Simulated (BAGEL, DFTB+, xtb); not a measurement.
# How methods differ on C3H4O2 (2-oxetanone)

The species is C3H4O2 (9 atoms), meant as a singlet with charge 0. As SMILES, `O=C1CCO1`. The coordinates come from a PBE0-D4/def2-TZVP relaxation.

Each level gives the dipole moment (D). The values are calculated.

**What was measured.** NIST CCCBDB gives the dipole moment of the gas as 4.18 D.

```
                                                              level            kind  program  value (D)  computed − measured   CPU time
                                                              DFTB2  semi-empirical    DFTB+       3.43                -0.75  under 2 s
                                                           GFN2-xTB  semi-empirical      xtb       4.49                +0.31          —
                                                           GFN0-xTB  semi-empirical      xtb       3.74                -0.44          —
                                                           GFN1-xTB  semi-empirical      xtb       5.35                +1.17          —
                         HF/STO-3G (density fitting with svp-jkfit)    Hartree–Fock    BAGEL       3.01                -1.17          —
                      HF/6-31G (DKH2, density fitting with AutoAux)    Hartree–Fock    BAGEL       5.34                +1.16          —
                          HF/6-31G (density fitting with svp-jkfit)    Hartree–Fock    BAGEL       5.32                +1.14          —
HF/6-31G* (density fitting with cc-pv5z-jkfit, Cartesian functions)    Hartree–Fock    BAGEL       4.75                +0.57          —
             HF/ANO-RCC-VDZP (DKH2, density fitting with svp-jkfit)    Hartree–Fock    BAGEL       4.92                +0.74          —
  HF/def2-SVP (density fitting with svp-jkfit, Cartesian functions)    Hartree–Fock    BAGEL       4.77                +0.59          —
```

Nearest: GFN2-xTB (+0.31 D); farthest: HF/STO-3G (density fitting with svp-jkfit) (-1.17 D). The measured dipole is a vibrational average, so differences of a few hundredths of a debye mean little. Computed less measured by kind, in D (6-31G* rows): semi-empirical -0.75 to +1.17; Hartree–Fock +0.57. Sets without polarisation functions give poor dipoles. Without the sets that lack polarisation functions the rows with a basis span only 4.75 to 4.92 D. Times are those of the runs behind each value, whatever else they computed, on shared processors: orders of magnitude only.

Wall times with 9 atoms in the input: DFTB+, 0.08 s on one thread of AMD EPYC 9R45 (Zen 5). Each time covers all that its run computed. The hosts were shared with other jobs.
